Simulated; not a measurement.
**C2HClO2: one molecule under many settings**

How do the results and run time of C2HClO2 respond when the settings are drawn wide?

Method: the settings change from run to run; program: unnamed code, Gaussian basis.

### 1 The relaxed structure

The structure was relaxed beforehand with PBE0-D4 in a triple-zeta def2 set.

SMILES `O=C=C(O)Cl`, 6 atoms, charge 0, spin multiplicity 1.

Atoms are counted from 1 here; the program's logs count them from 0.

Bond lengths: O1–C2 1.159 Å, C2–C3 1.316 Å, C3–O4 1.356 Å, C3–Cl5 1.726 Å, O4–H6 0.965 Å. Angles: O1–C2–C3 179.4°, C2–C3–O4 122.0°, C2–C3–Cl5 117.7°, O4–C3–Cl5 120.1°, C3–O4–H6 109.2°.

### 2 CAM-B3LYP/aug-cc-pVTZ

This run has unrestricted orbitals, D3(BJ) dispersion, the search for lower states set to light.

in.yaml

```yaml
crystal:
  periodic: [false, false, false]
  atoms:
    - {symbol: O, position_ang: [0.637567, -2.212212, -0.077381]}
    - {symbol: C, position_ang: [0.338710, -1.093577, -0.131680]}
    - {symbol: C, position_ang: [0.009077, 0.178663, -0.204248]}
    - {symbol: O, position_ang: [0.264998, 1.046516, 0.806209]}
    - {symbol: Cl, position_ang: [-0.646924, 0.753222, -1.694314]}
    - {symbol: H, position_ang: [-0.561427, 1.263289, 1.255213]}
basis:
  gaussian: {orbitals: aug-cc-pVTZ}
magnetization: {spin_polarized: true, initial_magnetization: 0}
hamiltonian: {xc: {name: CAM-B3LYP}, dispersion: d3bj}
scf: {lower_state_search: light}
```

Launch:

```sh
$ dft run in.yaml --threads 2 --pin off --events-out ev --progress --plain --max-ram 4352MiB
```

The log of the run:

```text
Functional definition: CAM-B3LYP
  name "CAM-B3LYP"
  cite "Yanai, Tew & Handy, Chem. Phys. Lett. 393, 51 (2004) doi:10.1016/j.cplett.2004.06.011"
  cite "Iikura, Tsuneda, Yanai & Hirao, J. Chem. Phys. 115, 3540 (2001) doi:10.1063/1.1383587"
  cite "Becke, Phys. Rev. A 38, 3098 (1988) doi:10.1103/PhysRevA.38.3098"
  cite "Lee, Yang & Parr, Phys. Rev. B 37, 785 (1988) doi:10.1103/PhysRevB.37.785"
  cite "Vosko, Wilk & Nusair, Can. J. Phys. 58, 1200 (1980) doi:10.1139/p80-159"
  parameter alpha = 0.19
  parameter beta = 0.46
  parameter omega = 0.33/bohr
  parameter ac = 0.81
  # Exact exchange under (alpha + beta erf(omega r))/r, Becke's under what is left of 1/r.
  exchange = (1 - alpha - beta)*b88_x + beta*b88_x_sr(omega) + alpha*exact_x + beta*exact_x_lr(omega)
  correlation = (1 - ac)*vwn5_c + ac*lyp_c
1258 factors; their error is unknown
369 factors; integrals over basis functions are off by at most 2.8e-5 eV
mean field evaluation 1: about -18701.4168 eV, gradient 3.7e1 eV
mean field evaluation 2: about -18698.2283 eV, gradient 5.0e1 eV
mean field evaluation 4: about -18705.9278 eV, gradient 3.1e0 eV
mean field evaluation 8: about -18705.9630 eV, gradient 5.2e-2 eV
mean field evaluation 16: about -18705.9613 eV, gradient 2.1e-4 eV
mean field -18705.96131306 eV, -687.4313988991 hartree, gradient 3.4e-5 eV, S^2 0.000000; 0 other end points of the search recorded, 0 dependent functions left out
reference -18705.96145046 eV, -687.4314039482 hartree; 23, 23 occupied and 234, 234 virtual orbitals, 1258 factors
Total energy: -18706.05669314 eV, -687.4349040521 hartree
```

Wall time 12 s (2 threads of Arm Neoverse V2, shared host); peak memory 1 GiB.

⟨S²⟩ 0.000.

### 3 PBEsol/cc-pVTZ

Set apart from the defaults: charge +1, multiplicity 2, D3(BJ) with three-body dispersion, high accuracy.

in.yaml, as its differences from that of step 2:

```diff
@@ -10,5 +10,7 @@
 basis:
-  gaussian: {orbitals: aug-cc-pVTZ}
-magnetization: {spin_polarized: true, initial_magnetization: 0}
-hamiltonian: {xc: {name: CAM-B3LYP}, dispersion: d3bj}
-scf: {lower_state_search: light}
+  gaussian: {orbitals: cc-pVTZ}
+total_charge: 1
+magnetization: {spin_polarized: true, initial_magnetization: 1}
+hamiltonian: {xc: {name: PBEsol}, dispersion: d3bjatm}
+accuracy: high
+output: {forces: true}
```

Launched as before.

The log of the run (excerpt; [...] marks lines left out):

```text
Functional definition: PBEsol
  name "PBEsol"
  cite "Perdew et al., Phys. Rev. Lett. 100, 136406 (2008) doi:10.1103/PhysRevLett.100.136406"
  cite "Perdew, Burke & Ernzerhof, Phys. Rev. Lett. 77, 3865 (1996) doi:10.1103/PhysRevLett.77.3865"
  parent pbesol
[...]
2832 factors; integrals over basis functions are off by at most 3.5e-9 eV
[...]
mean field -18646.99900963 eV, -685.2645742140 hartree, gradient 8.0e-8 eV, S^2 0.751504; 0 other end points of the search recorded, 0 dependent functions left out
[...]
reference -18646.99901228 eV, -685.2645743113 hartree; 23, 22 occupied and 145, 146 virtual orbitals, 2832 factors
Total energy: -18647.04469508 eV, -685.2662531232 hartree
Atom 0 at     0.637567    -2.212212    -0.077381 Å, force    -0.423011     1.484072    -0.042765 eV/Å
Atom 1 at     0.338710    -1.093577    -0.131680 Å, force     1.332920    -4.499248     0.148895 eV/Å
Atom 2 at     0.009077     0.178663    -0.204248 Å, force    -0.953878     5.012023    -0.154210 eV/Å
Atom 3 at     0.264998     1.046516     0.806209 Å, force     0.403813    -1.909318    -1.434936 eV/Å
Atom 4 at    -0.646924     0.753222    -1.694314 Å, force     0.404832    -0.682000     0.901237 eV/Å
Atom 5 at    -0.561427     1.263289     1.255213 Å, force    -0.764677     0.594471     0.581778 eV/Å
Dipole moment:    -0.230851     0.021428     0.289603 e Å
```

Run time: 11 s. Hardware: 2 threads of Arm Neoverse V2, shared host; peak memory 0.65 GiB.

Largest force 5.104 eV/Å, ⟨S²⟩ 0.752.

### 4 rPW86-PBE/def2-TZVPD

Options: unrestricted orbitals, D3(BJ) with three-body dispersion, the search for lower states set to light.

in.yaml, as its differences from that of step 3:

```diff
@@ -10,7 +10,5 @@
 basis:
-  gaussian: {orbitals: cc-pVTZ}
-total_charge: 1
-magnetization: {spin_polarized: true, initial_magnetization: 1}
-hamiltonian: {xc: {name: PBEsol}, dispersion: d3bjatm}
-accuracy: high
-output: {forces: true}
+  gaussian: {orbitals: def2-TZVPD}
+magnetization: {spin_polarized: true, initial_magnetization: 0}
+hamiltonian: {xc: {name: rPW86-PBE}, dispersion: d3bjatm}
+scf: {lower_state_search: light}
```

Same command.

The log of the run:

```text
Functional definition: rPW86-PBE
  name "rPW86-PBE"
  cite "Murray, Lee & Langreth, J. Chem. Theory Comput. 5, 2754 (2009) doi:10.1021/ct900365q"
  cite "Perdew, Burke & Ernzerhof, Phys. Rev. Lett. 77, 3865 (1996) doi:10.1103/PhysRevLett.77.3865"
  parent pbe
  exchange = rpw86_x
  correlation = pbe_c
1047 factors; their error is unknown
mean field evaluation 1: about -18721.0444 eV, gradient 5.1e1 eV
mean field evaluation 2: about -18683.1816 eV, gradient 1.1e2 eV
mean field evaluation 4: about -18729.9259 eV, gradient 1.2e1 eV
mean field evaluation 8: about -18730.5315 eV, gradient 1.4e-1 eV
mean field evaluation 16: about -18730.5149 eV, gradient 5.0e-4 eV
mean field -18730.51493812 eV, -688.3337279769 hartree, gradient 3.9e-5 eV, S^2 0.000000; 0 other end points of the search recorded, 0 dependent functions left out
reference -18730.51508676 eV, -688.3337334394 hartree; 23, 23 occupied and 186, 186 virtual orbitals, 1047 factors
Total energy: -18730.63707959 eV, -688.3382165933 hartree
```

Wall time 11 s (2 threads of Arm Neoverse V2, shared host).

⟨S²⟩ 0.000.

### 5 PBE0/aug-cc-pVDZ

This run has charge -1, multiplicity 2, restricted open-shell orbitals.

in.yaml, as its differences from that of step 4:

```diff
@@ -10,5 +10,6 @@
 basis:
-  gaussian: {orbitals: def2-TZVPD}
-magnetization: {spin_polarized: true, initial_magnetization: 0}
-hamiltonian: {xc: {name: rPW86-PBE}, dispersion: d3bjatm}
-scf: {lower_state_search: light}
+  gaussian: {orbitals: aug-cc-pVDZ}
+total_charge: -1
+magnetization: {spin_polarized: false, initial_magnetization: 1}
+hamiltonian: {xc: {name: PBE0}}
+output: {forces: true}
```

Same command.

The log of the run (excerpt; [...] marks lines left out):

```text
Functional definition: PBE0
  name "PBE0"
  cite "Adamo & Barone, J. Chem. Phys. 110, 6158 (1999) doi:10.1063/1.478522"
  cite "Perdew, Burke & Ernzerhof, Phys. Rev. Lett. 77, 3865 (1996) doi:10.1103/PhysRevLett.77.3865"
  parent pbe
[...]
1267 factors; integrals over basis functions are off by at most 7.0e-4 eV
[...]
mean field -18695.33300372 eV, -687.0408157349 hartree, gradient 6.1e-5 eV, S^2 0.750000; 5 other end points of the search recorded, 0 dependent functions left out
[...]
reference -18695.33304028 eV, -687.0408170783 hartree; 24, 23 occupied and 104, 105 virtual orbitals, 1267 factors
Total energy: -18695.33304028 eV, -687.0408170783 hartree
Atom 0 at     0.637567    -2.212212    -0.077381 Å, force     1.138357    -4.662702    -0.185853 eV/Å
Atom 1 at     0.338710    -1.093577    -0.131680 Å, force    -1.057267     4.513596     0.493668 eV/Å
Atom 2 at     0.009077     0.178663    -0.204248 Å, force     0.761919    -2.466525     0.594652 eV/Å
Atom 3 at     0.264998     1.046516     0.806209 Å, force     0.300686     1.278558     0.244193 eV/Å
Atom 4 at    -0.646924     0.753222    -1.694314 Å, force    -0.741314     1.166775    -1.477030 eV/Å
Atom 5 at    -0.561427     1.263289     1.255213 Å, force    -0.402382     0.170298     0.330369 eV/Å
Dipole moment:     0.058631    -0.162586    -0.937321 e Å
```

Wall time 12 s (2 threads of Arm Neoverse V2, shared host); peak memory 0.45 GiB.

Largest force 4.803 eV/Å.

### 6 PBE-QIDH/6-31G

Options: finite nuclei, high accuracy.

in.yaml, as its differences from that of step 5:

```diff
@@ -10,6 +10,4 @@
 basis:
-  gaussian: {orbitals: aug-cc-pVDZ}
-total_charge: -1
-magnetization: {spin_polarized: false, initial_magnetization: 1}
-hamiltonian: {xc: {name: PBE0}}
-output: {forces: true}
+  gaussian: {orbitals: 6-31G, nuclear_model: gaussian}
+hamiltonian: {xc: {name: PBE-QIDH}}
+accuracy: high
```

Launched as before.

The log of the run (excerpt; [...] marks lines left out):

```text
Functional definition: PBE-QIDH
  name "PBE-QIDH"
  cite "Brémond, Sancho-García, Pérez-Jiménez & Adamo, J. Chem. Phys. 141, 031101 (2014) doi:10.1063/1.4890314"
  cite "Perdew, Burke & Ernzerhof, Phys. Rev. Lett. 77, 3865 (1996) doi:10.1103/PhysRevLett.77.3865"
[...]
1148 factors; integrals over basis functions are off by at most 3.9e-9 eV
[...]
mean field -18676.85503065 eV, -686.3617627492 hartree, gradient 5.3e-8 eV, S^2 0.000000; 0 other end points of the search recorded, 0 dependent functions left out
9 core orbitals not correlated: weight in the atoms' cores, before any rotation towards them, 1.000 or more for the frozen orbitals, at most 0.000 for the correlated occupied ones
reference -18676.85503128 eV, -686.3617627724 hartree; 14, 14 occupied and 28, 28 virtual orbitals, 1148 factors
second order -14.74220511 eV of doubles, -0.00000000 eV of singles
Total energy: -18681.76909965 eV, -686.5423514541 hartree
```

Run time: 2.1 s. Hardware: 2 threads of Arm Neoverse V2, shared host.

### 7 PBE0/pcseg-2

Options: D3(BJ) dispersion, high accuracy.

in.yaml, as its differences from that of step 6:

```diff
@@ -10,4 +10,4 @@
 basis:
-  gaussian: {orbitals: 6-31G, nuclear_model: gaussian}
-hamiltonian: {xc: {name: PBE-QIDH}}
+  gaussian: {orbitals: pcseg-2}
+hamiltonian: {xc: {name: PBE0}, dispersion: d3bj}
 accuracy: high
```

Same command.

The log of the run:

```text
Functional definition: PBE0
  name "PBE0"
  cite "Adamo & Barone, J. Chem. Phys. 110, 6158 (1999) doi:10.1063/1.478522"
  cite "Perdew, Burke & Ernzerhof, Phys. Rev. Lett. 77, 3865 (1996) doi:10.1103/PhysRevLett.77.3865"
  parent pbe
  parameter a = 0.25
  parameter kappa = 0.804
  parameter beta = 0.06672455060314922
  exchange = (1 - a)*pbe_x(kappa = kappa, mu = beta*pi^2/3) + a*exact_x
  correlation = pbe_c(beta = beta)
2882 factors; integrals over basis functions are off by at most 5.9e-9 eV
mean field evaluation 1: about -18692.0646 eV, gradient 5.3e1 eV
mean field evaluation 2: about -18686.3974 eV, gradient 7.7e1 eV
mean field evaluation 4: about -18696.8677 eV, gradient 6.2e0 eV
mean field evaluation 8: about -18697.2040 eV, gradient 1.3e0 eV
mean field evaluation 16: about -18697.2073 eV, gradient 1.2e-4 eV
mean field -18697.20734213 eV, -687.1096964009 hartree, gradient 8.4e-8 eV, S^2 0.000000; 0 other end points of the search recorded, 0 dependent functions left out
reference -18697.20734473 eV, -687.1096964964 hartree; 23, 23 occupied and 145, 145 virtual orbitals, 2882 factors
Total energy: -18697.31222983 eV, -687.1135509527 hartree
```

It took 9 s on 2 threads of Arm Neoverse V2, shared host; peak memory 0.73 GiB.

### 8 B3LYP/def2-SVP

Set apart from the defaults: a point charge of -1.00 e beside it, D4 dispersion.

in.yaml, as its differences from that of step 7:

```diff
@@ -10,4 +10,3 @@
 basis:
-  gaussian: {orbitals: pcseg-2}
-hamiltonian: {xc: {name: PBE0}, dispersion: d3bj}
-accuracy: high
+  gaussian: {orbitals: def2-SVP, point_charges: [{charge: -1.00, position_ang: [5.118, 0.781, -0.475]}]}
+hamiltonian: {xc: {name: B3LYP}, dispersion: d4}
```

Same command.

The log of the run (excerpt; [...] marks lines left out):

```text
Functional definition: B3LYP
  name "B3LYP"
  cite "Stephens, Devlin, Chabalowski & Frisch, J. Phys. Chem. 98, 11623 (1994) doi:10.1021/j100096a001"
  cite "Becke, Phys. Rev. A 38, 3098 (1988) doi:10.1103/PhysRevA.38.3098"
  cite "Lee, Yang & Parr, Phys. Rev. B 37, 785 (1988) doi:10.1103/PhysRevB.37.785"
  cite "Vosko, Wilk & Nusair, Can. J. Phys. 58, 1200 (1980) doi:10.1139/p80-159"
[...]
761 factors; integrals over basis functions are off by at most 1.1e-3 eV
[...]
mean field -18696.53170601 eV, -687.0848672315 hartree, gradient 5.0e-5 eV, S^2 0.000000; 0 other end points of the search recorded, 0 dependent functions left out
reference -18696.53188440 eV, -687.0848737871 hartree; 23, 23 occupied and 56, 56 virtual orbitals, 761 factors
Total energy: -18696.73350800 eV, -687.0922833179 hartree
```

It took 0.85 s on 2 threads of Arm Neoverse V2, shared host.

### 9 r2SCAN0/cc-pVTZ-DK

Set apart from the defaults: a grid of angular degree 47, relativity set to scalar, the search for lower states set to light.

in.yaml, as its differences from that of step 8:

```diff
@@ -10,3 +10,5 @@
 basis:
-  gaussian: {orbitals: def2-SVP, point_charges: [{charge: -1.00, position_ang: [5.118, 0.781, -0.475]}]}
-hamiltonian: {xc: {name: B3LYP}, dispersion: d4}
+  gaussian: {orbitals: cc-pVTZ-DK, final_grid: {core_spheres: 20, valence_spheres: 16, degree: 47}}
+hamiltonian: {xc: {name: r2SCAN0}, pseudopotentials: {relativity: scalar}}
+scf: {lower_state_search: light}
+output: {forces: true}
```

The command is unchanged.

The log of the run (excerpt; [...] marks lines left out):

```text
Functional definition: r2SCAN0
  name "r2SCAN0"
  cite "Bursch, Neugebauer, Ehlert & Grimme, J. Chem. Phys. 156, 134105 (2022) doi:10.1063/5.0086040"
  cite "Furness, Kaplan, Ning, Perdew & Sun, J. Phys. Chem. Lett. 11, 8208 (2020) doi:10.1021/acs.jpclett.0c02405"
  cite "Furness, Kaplan, Ning, Perdew & Sun, J. Phys. Chem. Lett. 11, 9248 (2020) doi:10.1021/acs.jpclett.0c03077"
  parent r2scan
[...]
1048 factors; their error is unknown
[...]
mean field -18744.90145681 eV, -688.8624227873 hartree, gradient 1.0e-5 eV, S^2 0.000000; 0 other end points of the search recorded, 0 dependent functions left out
[...]
reference -18744.90146266 eV, -688.8624230024 hartree; 23, 23 occupied and 145, 145 virtual orbitals, 1048 factors
Total energy: -18744.90146266 eV, -688.8624230024 hartree
Relativity: scalar
Atom 0 at     0.637567    -2.212212    -0.077381 Å, force    -0.123881     0.454083    -0.025669 eV/Å
Atom 1 at     0.338710    -1.093577    -0.131680 Å, force     0.033629    -0.123666     0.009214 eV/Å
Atom 2 at     0.009077     0.178663    -0.204248 Å, force     0.122945    -0.263124     0.174783 eV/Å
Atom 3 at     0.264998     1.046516     0.806209 Å, force    -0.282239     0.006140     0.033205 eV/Å
Atom 4 at    -0.646924     0.753222    -1.694314 Å, force    -0.013992     0.021363    -0.027314 eV/Å
Atom 5 at    -0.561427     1.263289     1.255213 Å, force     0.263538    -0.094795    -0.164219 eV/Å
Dipole moment:    -0.268558     0.159016     0.235045 e Å
```

It took 4.8 s on 2 threads of Arm Neoverse V2, shared host.

Largest force 0.471 eV/Å, dipole 1.88 D.

### 10 CAM-B3LYP/aug-cc-pVTZ

Set apart from the defaults: atoms shaken by 0.03 Å, density fitting with def2-universal-jkfit.

in.yaml

```yaml
crystal:
  periodic: [false, false, false]
  atoms:
    - {symbol: O, position_ang: [0.612459, -2.231991, -0.136417]}
    - {symbol: C, position_ang: [0.338993, -1.083999, -0.194677]}
    - {symbol: C, position_ang: [0.007311, 0.154666, -0.214600]}
    - {symbol: O, position_ang: [0.288558, 1.032828, 0.793036]}
    - {symbol: Cl, position_ang: [-0.635013, 0.761658, -1.640855]}
    - {symbol: H, position_ang: [-0.548642, 1.192353, 1.259218]}
basis:
  gaussian: {orbitals: aug-cc-pVTZ, fitting: {mean_field: def2-universal-jkfit}}
hamiltonian: {xc: {name: CAM-B3LYP}}
output: {forces: true}
```

Launched as before.

The log of the run (excerpt; [...] marks lines left out):

```text
Functional definition: CAM-B3LYP
  name "CAM-B3LYP"
  cite "Yanai, Tew & Handy, Chem. Phys. Lett. 393, 51 (2004) doi:10.1016/j.cplett.2004.06.011"
  cite "Iikura, Tsuneda, Yanai & Hirao, J. Chem. Phys. 115, 3540 (2001) doi:10.1063/1.1383587"
  cite "Becke, Phys. Rev. A 38, 3098 (1988) doi:10.1103/PhysRevA.38.3098"
  cite "Lee, Yang & Parr, Phys. Rev. B 37, 785 (1988) doi:10.1103/PhysRevB.37.785"
  cite "Vosko, Wilk & Nusair, Can. J. Phys. 58, 1200 (1980) doi:10.1139/p80-159"
[...]
  # Exact exchange under (alpha + beta erf(omega r))/r, Becke's under what is left of 1/r.
[...]
450 factors; integrals over basis functions are off by at most 8.3e-1 eV
450 factors; integrals over basis functions are off by at most 4.6e-4 eV
[...]
mean field -18705.84104697 eV, -687.4269792017 hartree, gradient 5.3e-6 eV, S^2 0.000000; 0 other end points of the search recorded, 0 dependent functions left out
[...]
reference -18705.84118345 eV, -687.4269842173 hartree; 23, 23 occupied and 234, 234 virtual orbitals, 450 factors
Total energy: -18705.84118345 eV, -687.4269842173 hartree
Atom 0 at     0.612459    -2.231991    -0.136417 Å, force    -0.444843     2.076103    -0.241610 eV/Å
Atom 1 at     0.338993    -1.083999    -0.194677 Å, force     0.979243    -3.941996     0.682828 eV/Å
Atom 2 at     0.007311     0.154666    -0.214600 Å, force     0.295063     1.292178     0.708930 eV/Å
Atom 3 at     0.288558     1.032828     0.793036 Å, force    -0.530143    -0.226143     0.306887 eV/Å
Atom 4 at    -0.635013     0.761658    -1.640855 Å, force    -0.722686     0.656891    -1.489050 eV/Å
Atom 5 at    -0.548642     1.192353     1.259218 Å, force     0.423366     0.142967     0.032015 eV/Å
Dipole moment:    -0.286470     0.185717     0.185212 e Å
```

It took 5 s on 2 threads of Arm Neoverse V2, shared host; peak memory 0.57 GiB.

Largest force 4.119 eV/Å, dipole 1.87 D.

### 11 The runs in one table

```csv
level,charge,multiplicity,geometry,functions,energy (eV),time
CAM-B3LYP/aug-cc-pVTZ,0,1,relaxed,257,-18706.057,12 s
PBEsol/cc-pVTZ,1,2,relaxed,168,-18647.045,11 s
rPW86-PBE/def2-TZVPD,0,1,relaxed,209,-18730.637,11 s
PBE0/aug-cc-pVDZ,-1,2,relaxed,128,-18695.333,12 s
PBE-QIDH/6-31G,0,1,relaxed,51,-18681.769,2.1 s
PBE0/pcseg-2,0,1,relaxed,168,-18697.312,9 s
B3LYP/def2-SVP,0,1,"relaxed, point charge",79,-18696.734,0.85 s
r2SCAN0/cc-pVTZ-DK,0,1,relaxed,168,-18744.901,4.8 s
CAM-B3LYP/aug-cc-pVTZ,0,1,shaken,257,-18705.841,5 s
```

### 12 Summary of results

| quantity | value |
| --- | --- |
| runs | 9 |
| quickest | B3LYP/def2-SVP, 0.85 s |
| slowest | CAM-B3LYP/aug-cc-pVTZ, 12 s |
| spread of total energies, same state and geometry | 63.1 eV |

In words: CAM-B3LYP/aug-cc-pVTZ took 14 times as long as B3LYP/def2-SVP. The jobs differ in tasks and options as well as level. Total energies at one charge and spin differ by 63 eV between levels, so only differences within one level mean anything. Some of these runs are scalar-relativistic and others not, which shifts the totals of all-electron atoms past neon by eV; core potentials, where a basis has them, take the core out of the total altogether. At the PBE0-D4/def2-TZVP geometry and in the same state, runs without warnings or point charges leave forces up to 0.47 eV/Å (r2SCAN0/cc-pVTZ-DK), against 4.1 eV/Å where the atoms were moved.
